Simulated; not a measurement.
# HO+ (singlet): B2PLYP, RKS PBE0, RPA-PBE over a scan of the distance O1–H2, aug-cc-pVDZ

Aim: run HO+ (singlet) with these functionals over a scan of the distance O1–H2, and hold them against the top wave-function level at the same points.

Method: aug-cc-pVDZ, all electrons in the functionals, frozen cores in the correlation of double hybrids and RPA; program: unnamed code, Gaussian basis.

The runs, in order: B2PLYP, RKS PBE0, RPA-PBE, at 0.831 Å; 0.916 Å; 1.037 Å; 1.133 Å; 1.246 Å; 1.427 Å; 1.666 Å; 1.926 Å; 2.313 Å; 2.867 Å; 3.555 Å.

30 further runs of the same task are left out: 2 for a known fault of the program, 18 that didn't finish, 10 set aside as unsound or not needed.

### 1 The system

The geometry derives from a PBE0/def2-TZVP stationary point (not a proven minimum). One bond is set to the value named and the two fragments are kept rigid.

2 atoms, charge 1, spin multiplicity 1.

Atoms are counted from 1 here; the program's logs count them from 0.

Bond lengths: O1–H2 1.037 Å.

Geometry (Å):

```xyz
2
charge 1, multiplicity 1
O     0.0000    0.0000    0.0000
H     0.0000    0.0000    1.0366
```

No dispersion term is added.

The geometry shown and the zero of energy belong to the point 1.037 Å. The yardstick, FCI, and other wave-function levels (R restricted, U unrestricted, valence and pair active spaces) come from earlier runs.

### 2 B2PLYP, 0.831 Å

in.yaml

```yaml
crystal:
  periodic: [false, false, false]
  atoms:
    - {symbol: O, position_ang: [0.000000, 0.000000, 0.000000]}
    - {symbol: H, position_ang: [0.000000, 0.000000, 0.831000]}
basis:
  gaussian: {orbitals: aug-cc-pVDZ}
total_charge: 1
magnetization: {spin_polarized: true, initial_magnetization: 0}
hamiltonian: {xc: {name: B2PLYP}}
correlation: {electrons: outside_noble_gas}
```

The run is started by

```bash
$ dft run in.yaml --threads 1 --pin off --events-out ev --progress --plain --max-ram 2393MiB
```

Log (excerpt; [...] marks lines left out):

```text
Functional definition: B2PLYP
  name "B2PLYP"
  cite "Grimme, J. Chem. Phys. 124, 034108 (2006) doi:10.1063/1.2148954"
  cite "Becke, Phys. Rev. A 38, 3098 (1988) doi:10.1103/PhysRevA.38.3098"
  cite "Lee, Yang & Parr, Phys. Rev. B 37, 785 (1988) doi:10.1103/PhysRevB.37.785"
[...]
302 factors; integrals over basis functions are off by at most 7.0e-4 eV
[...]
mean field -2043.59528272 eV, -75.1007414415 hartree, gradient 6.1e-7 eV, S^2 1.004042; 4 other end points of the search recorded, 0 dependent functions left out
1 core orbitals not correlated: weight in the atoms' cores, before any rotation towards them, 1.000 or more for the frozen orbitals, at most 0.000 for the correlated occupied ones
reference -2043.59535316 eV, -75.1007440301 hartree; 3, 3 occupied and 28, 28 virtual orbitals, 302 factors
second order -3.39747497 eV of doubles, -0.00000000 eV of singles
Total energy: -2044.51267141 eV, -75.1344548537 hartree
```

Run time: 0.93 s. Hardware: 1 thread of Arm Neoverse V1, shared host.

From the report: ⟨S²⟩ of the determinant 1.004 (pure singlet: 0.00). The determinant is far from a pure spin state, so its energy mixes those of several spin states (harmless only where they are near-degenerate, as at dissociation).

### 3 B2PLYP, 0.916 Å

Edit in.yaml of step 2 so:

```diff
@@ -4,3 +4,3 @@
     - {symbol: O, position_ang: [0.000000, 0.000000, 0.000000]}
-    - {symbol: H, position_ang: [0.000000, 0.000000, 0.831000]}
+    - {symbol: H, position_ang: [0.000000, 0.000000, 0.916000]}
 basis:
```

Same command.

Log (excerpt; [...] marks lines left out):

```text
Functional definition: B2PLYP
  name "B2PLYP"
  cite "Grimme, J. Chem. Phys. 124, 034108 (2006) doi:10.1063/1.2148954"
  cite "Becke, Phys. Rev. A 38, 3098 (1988) doi:10.1103/PhysRevA.38.3098"
  cite "Lee, Yang & Parr, Phys. Rev. B 37, 785 (1988) doi:10.1103/PhysRevB.37.785"
[...]
302 factors; integrals over basis functions are off by at most 8.2e-4 eV
[...]
mean field -2044.41859698 eV, -75.1309976825 hartree, gradient 4.1e-7 eV, S^2 1.004088; 4 other end points of the search recorded, 0 dependent functions left out
1 core orbitals not correlated: weight in the atoms' cores, before any rotation towards them, 1.000 or more for the frozen orbitals, at most 0.000 for the correlated occupied ones
reference -2044.41866764 eV, -75.1310002792 hartree; 3, 3 occupied and 28, 28 virtual orbitals, 302 factors
second order -3.48870143 eV of doubles, -0.00000000 eV of singles
Total energy: -2045.36061703 eV, -75.1656162807 hartree
```

Wall time 0.99 s (1 thread of Arm Neoverse V1, shared host).

From the report: ⟨S²⟩ of the determinant 1.004 (pure singlet: 0.00). The determinant is far from a pure spin state, so its energy mixes those of several spin states (harmless only where they are near-degenerate, as at dissociation).

### 4 B2PLYP, 1.037 Å

Edit in.yaml of step 3 so:

```diff
@@ -4,3 +4,3 @@
     - {symbol: O, position_ang: [0.000000, 0.000000, 0.000000]}
-    - {symbol: H, position_ang: [0.000000, 0.000000, 0.916000]}
+    - {symbol: H, position_ang: [0.000000, 0.000000, 1.036612]}
 basis:
```

Launched as before.

Log (excerpt; [...] marks lines left out):

```text
Functional definition: B2PLYP
  name "B2PLYP"
  cite "Grimme, J. Chem. Phys. 124, 034108 (2006) doi:10.1063/1.2148954"
  cite "Becke, Phys. Rev. A 38, 3098 (1988) doi:10.1103/PhysRevA.38.3098"
  cite "Lee, Yang & Parr, Phys. Rev. B 37, 785 (1988) doi:10.1103/PhysRevB.37.785"
[...]
302 factors; integrals over basis functions are off by at most 1.2e-3 eV
[...]
mean field -2044.70034308 eV, -75.1413516604 hartree, gradient 1.4e-6 eV, S^2 1.004147; 4 other end points of the search recorded, 0 dependent functions left out
1 core orbitals not correlated: weight in the atoms' cores, before any rotation towards them, 1.000 or more for the frozen orbitals, at most 0.000 for the correlated occupied ones
reference -2044.70041285 eV, -75.1413542246 hartree; 3, 3 occupied and 28, 28 virtual orbitals, 302 factors
second order -3.62012055 eV of doubles, -0.00000000 eV of singles
Total energy: -2045.67784540 eV, -75.1772742082 hartree
```

Run time: 0.93 s. Hardware: 1 thread of Arm Neoverse V1, shared host.

From the report: ⟨S²⟩ of the determinant 1.004 (pure singlet: 0.00). The determinant is far from a pure spin state, so its energy mixes those of several spin states (harmless only where they are near-degenerate, as at dissociation).

### 5 B2PLYP, 1.133 Å

Edit in.yaml of step 4 so:

```diff
@@ -4,3 +4,3 @@
     - {symbol: O, position_ang: [0.000000, 0.000000, 0.000000]}
-    - {symbol: H, position_ang: [0.000000, 0.000000, 1.036612]}
+    - {symbol: H, position_ang: [0.000000, 0.000000, 1.133000]}
 basis:
```

The command is unchanged.

Log (excerpt; [...] marks lines left out):

```text
Functional definition: B2PLYP
  name "B2PLYP"
  cite "Grimme, J. Chem. Phys. 124, 034108 (2006) doi:10.1063/1.2148954"
  cite "Becke, Phys. Rev. A 38, 3098 (1988) doi:10.1103/PhysRevA.38.3098"
  cite "Lee, Yang & Parr, Phys. Rev. B 37, 785 (1988) doi:10.1103/PhysRevB.37.785"
[...]
304 factors; integrals over basis functions are off by at most 1.4e-3 eV
[...]
mean field -2044.54406830 eV, -75.1356086684 hartree, gradient 2.6e-6 eV, S^2 1.004187; 4 other end points of the search recorded, 0 dependent functions left out
1 core orbitals not correlated: weight in the atoms' cores, before any rotation towards them, 1.000 or more for the frozen orbitals, at most 0.000 for the correlated occupied ones
reference -2044.54413974 eV, -75.1356112936 hartree; 3, 3 occupied and 28, 28 virtual orbitals, 304 factors
second order -3.72496783 eV of doubles, -0.00000000 eV of singles
Total energy: -2045.54988105 eV, -75.1725716052 hartree
```

Run time: 0.96 s. Hardware: 1 thread of Arm Neoverse V1, shared host.

From the report: ⟨S²⟩ of the determinant 1.004 (pure singlet: 0.00). The determinant is far from a pure spin state, so its energy mixes those of several spin states (harmless only where they are near-degenerate, as at dissociation).

From 1.037 Å: +0.128 eV.

### 6 B2PLYP, 1.246 Å

Edit in.yaml of step 5 so:

```diff
@@ -4,3 +4,3 @@
     - {symbol: O, position_ang: [0.000000, 0.000000, 0.000000]}
-    - {symbol: H, position_ang: [0.000000, 0.000000, 1.133000]}
+    - {symbol: H, position_ang: [0.000000, 0.000000, 1.246000]}
 basis:
```

The command is unchanged.

Log (excerpt; [...] marks lines left out):

```text
Functional definition: B2PLYP
  name "B2PLYP"
  cite "Grimme, J. Chem. Phys. 124, 034108 (2006) doi:10.1063/1.2148954"
  cite "Becke, Phys. Rev. A 38, 3098 (1988) doi:10.1103/PhysRevA.38.3098"
  cite "Lee, Yang & Parr, Phys. Rev. B 37, 785 (1988) doi:10.1103/PhysRevB.37.785"
[...]
304 factors; integrals over basis functions are off by at most 1.3e-3 eV
[...]
mean field -2044.16926788 eV, -75.1218350070 hartree, gradient 5.4e-7 eV, S^2 1.004224; 4 other end points of the search recorded, 0 dependent functions left out
1 core orbitals not correlated: weight in the atoms' cores, before any rotation towards them, 1.000 or more for the frozen orbitals, at most 0.000 for the correlated occupied ones
reference -2044.16934230 eV, -75.1218377416 hartree; 3, 3 occupied and 28, 28 virtual orbitals, 304 factors
second order -3.84295742 eV of doubles, -0.00000000 eV of singles
Total energy: -2045.20694080 eV, -75.1599687833 hartree
```

Wall time 0.93 s (1 thread of Arm Neoverse V1, shared host).

From the report: ⟨S²⟩ of the determinant 1.004 (pure singlet: 0.00). The determinant is far from a pure spin state, so its energy mixes those of several spin states (harmless only where they are near-degenerate, as at dissociation).

From 1.037 Å: +0.471 eV.

### 7 B2PLYP, 1.427 Å

Edit in.yaml of step 6 so:

```diff
@@ -4,3 +4,3 @@
     - {symbol: O, position_ang: [0.000000, 0.000000, 0.000000]}
-    - {symbol: H, position_ang: [0.000000, 0.000000, 1.246000]}
+    - {symbol: H, position_ang: [0.000000, 0.000000, 1.427000]}
 basis:
```

The command is unchanged.

Log (excerpt; [...] marks lines left out):

```text
Functional definition: B2PLYP
  name "B2PLYP"
  cite "Grimme, J. Chem. Phys. 124, 034108 (2006) doi:10.1063/1.2148954"
  cite "Becke, Phys. Rev. A 38, 3098 (1988) doi:10.1103/PhysRevA.38.3098"
  cite "Lee, Yang & Parr, Phys. Rev. B 37, 785 (1988) doi:10.1103/PhysRevB.37.785"
[...]
304 factors; integrals over basis functions are off by at most 8.2e-4 eV
[...]
mean field -2043.43274995 eV, -75.0947684723 hartree, gradient 5.6e-7 eV, S^2 1.004266; 4 other end points of the search recorded, 0 dependent functions left out
1 core orbitals not correlated: weight in the atoms' cores, before any rotation towards them, 1.000 or more for the frozen orbitals, at most 0.000 for the correlated occupied ones
reference -2043.43282781 eV, -75.0947713335 hartree; 3, 3 occupied and 28, 28 virtual orbitals, 304 factors
second order -4.00977289 eV of doubles, -0.00000000 eV of singles
Total energy: -2044.51546649 eV, -75.1345575712 hartree
```

It took 0.96 s on 1 thread of Arm Neoverse V1, shared host.

From the report: ⟨S²⟩ of the determinant 1.004 (pure singlet: 0.00). The determinant is far from a pure spin state, so its energy mixes those of several spin states (harmless only where they are near-degenerate, as at dissociation).

From 1.037 Å: +1.162 eV.

### 8 B2PLYP, 1.666 Å

Edit in.yaml of step 7 so:

```diff
@@ -4,3 +4,3 @@
     - {symbol: O, position_ang: [0.000000, 0.000000, 0.000000]}
-    - {symbol: H, position_ang: [0.000000, 0.000000, 1.427000]}
+    - {symbol: H, position_ang: [0.000000, 0.000000, 1.666000]}
 basis:
```

Same command.

Log (excerpt; [...] marks lines left out):

```text
Functional definition: B2PLYP
  name "B2PLYP"
  cite "Grimme, J. Chem. Phys. 124, 034108 (2006) doi:10.1063/1.2148954"
  cite "Becke, Phys. Rev. A 38, 3098 (1988) doi:10.1103/PhysRevA.38.3098"
  cite "Lee, Yang & Parr, Phys. Rev. B 37, 785 (1988) doi:10.1103/PhysRevB.37.785"
[...]
304 factors; integrals over basis functions are off by at most 1.1e-3 eV
[...]
mean field -2042.50911208 eV, -75.0608254066 hartree, gradient 1.8e-6 eV, S^2 1.004301; 6 other end points of the search recorded, 0 dependent functions left out
1 core orbitals not correlated: weight in the atoms' cores, before any rotation towards them, 1.000 or more for the frozen orbitals, at most 0.000 for the correlated occupied ones
reference -2042.50919384 eV, -75.0608284112 hartree; 3, 3 occupied and 28, 28 virtual orbitals, 304 factors
second order -4.17344386 eV of doubles, -0.00000000 eV of singles
Total energy: -2043.63602368 eV, -75.1022386441 hartree
```

Wall time 1.1 s (1 thread of Arm Neoverse V1, shared host).

From the report: ⟨S²⟩ of the determinant 1.004 (pure singlet: 0.00). The determinant is far from a pure spin state, so its energy mixes those of several spin states (harmless only where they are near-degenerate, as at dissociation).

From 1.037 Å: +2.042 eV.

### 9 B2PLYP, 1.926 Å

Edit in.yaml of step 8 so:

```diff
@@ -4,3 +4,3 @@
     - {symbol: O, position_ang: [0.000000, 0.000000, 0.000000]}
-    - {symbol: H, position_ang: [0.000000, 0.000000, 1.666000]}
+    - {symbol: H, position_ang: [0.000000, 0.000000, 1.926000]}
 basis:
```

Launched as before.

Log (excerpt; [...] marks lines left out):

```text
Functional definition: B2PLYP
  name "B2PLYP"
  cite "Grimme, J. Chem. Phys. 124, 034108 (2006) doi:10.1063/1.2148954"
  cite "Becke, Phys. Rev. A 38, 3098 (1988) doi:10.1103/PhysRevA.38.3098"
  cite "Lee, Yang & Parr, Phys. Rev. B 37, 785 (1988) doi:10.1103/PhysRevB.37.785"
[...]
302 factors; integrals over basis functions are off by at most 1.7e-3 eV
[...]
mean field -2041.72220871 eV, -75.0319072412 hartree, gradient 2.7e-6 eV, S^2 1.080725; 12 other end points of the search recorded, 0 dependent functions left out
1 core orbitals not correlated: weight in the atoms' cores, before any rotation towards them, 1.000 or more for the frozen orbitals, at most 0.000 for the correlated occupied ones
reference -2041.72229608 eV, -75.0319104520 hartree; 3, 3 occupied and 28, 28 virtual orbitals, 302 factors
second order -4.06032551 eV of doubles, -0.00000000 eV of singles
Total energy: -2042.81858397 eV, -75.0721982888 hartree
```

Wall time 1.6 s (1 thread of Arm Neoverse V1, shared host).

From the report: ⟨S²⟩ of the determinant 1.081 (pure singlet: 0.00). The determinant is far from a pure spin state, so its energy mixes those of several spin states (harmless only where they are near-degenerate, as at dissociation).

From 1.037 Å: +2.859 eV.

### 10 B2PLYP, 2.313 Å

Edit in.yaml of step 9 so:

```diff
@@ -4,3 +4,3 @@
     - {symbol: O, position_ang: [0.000000, 0.000000, 0.000000]}
-    - {symbol: H, position_ang: [0.000000, 0.000000, 1.926000]}
+    - {symbol: H, position_ang: [0.000000, 0.000000, 2.313000]}
 basis:
```

Launched as before.

Log (excerpt; [...] marks lines left out):

```text
Functional definition: B2PLYP
  name "B2PLYP"
  cite "Grimme, J. Chem. Phys. 124, 034108 (2006) doi:10.1063/1.2148954"
  cite "Becke, Phys. Rev. A 38, 3098 (1988) doi:10.1103/PhysRevA.38.3098"
  cite "Lee, Yang & Parr, Phys. Rev. B 37, 785 (1988) doi:10.1103/PhysRevB.37.785"
[...]
302 factors; integrals over basis functions are off by at most 9.4e-4 eV
[...]
mean field -2041.01423556 eV, -75.0058897075 hartree, gradient 2.0e-6 eV, S^2 1.256414; 11 other end points of the search recorded, 0 dependent functions left out
1 core orbitals not correlated: weight in the atoms' cores, before any rotation towards them, 1.000 or more for the frozen orbitals, at most 0.000 for the correlated occupied ones
reference -2041.01433058 eV, -75.0058931998 hartree; 3, 3 occupied and 28, 28 virtual orbitals, 302 factors
second order -3.70849062 eV of doubles, -0.00000000 eV of singles
Total energy: -2042.01562305 eV, -75.0426900192 hartree
```

It took 1.8 s on 1 thread of Arm Neoverse V1, shared host.

From the report: ⟨S²⟩ of the determinant 1.256 (pure singlet: 0.00). The determinant is far from a pure spin state, so its energy mixes those of several spin states (harmless only where they are near-degenerate, as at dissociation).

From 1.037 Å: +3.662 eV.

(Continued in part 2 of 3.)
